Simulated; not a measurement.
Trigonal Te was calculated with PBEsol (PAW).

Run with plane-wave cutoff 520 eV, 12×12×6 k mesh (along the axes of the cell as run), Fermi–Dirac smearing 0.01 eV, scalar-relativistic PAW data made under PBE.

Shape and atoms are relaxed at each volume.

Pressure at four volumes; x = ln(V/32.034 Å³). One pressure is withheld.

| V (Å³/atom) | x | P (GPa) |
|---|---|---|
| 30.753 | -0.0408 | 1.566 |
| 32.034 | 0.0000 | 0.000 |
| 32.675 | 0.0198 | -0.589 |
| 33.315 | 0.0392 | ? |

Question: Pass a parabola P(x) through the three rows shown, estimate the bulk modulus and its pressure derivative near zero pressure, and predict the withheld pressure.

Answer: Slopes between the rows: (0.000 − (1.566))/(0.0000 − (-0.0408)) = -38.38 and (-0.589 − (0.000))/(0.0198 − (0.0000)) = -29.75 GPa. Their difference over the span 0.0606 is c = 8.63/0.0606 = 142.4 GPa, so P(x) = 1.566 + (-38.38)(x − (-0.0408)) + 142.4 (x − (-0.0408))(x − (0.0000)). At the middle row B = −dP/dx = −[-38.38 + 142.4 × 0.0408] = 32.6 GPa, and B′ = dB/dP = 2c/B = 8.7. At x = 0.0392 the parabola gives -1.058 GPa; the run gives -1.090 GPa. The Birch–Murnaghan fit to the energies at all volumes has B0 = 32.6 GPa and B′ = 8.0.

Measured, for comparison: bulk modulus 19 GPa (temperature not stated, not corrected to a static lattice; as tabulated in Yi et al. (2018), arXiv:1712.00894). Computed less measured: bulk modulus +72 % (against room or unstated temperature, where such soft solids are markedly softer).

Note: the cell comes from a level without a dispersion term, which matters for the spacing of layers, chains or molecules; this level leaves the solid without a gap, although one is measured.

Spin–orbit coupling is not included.
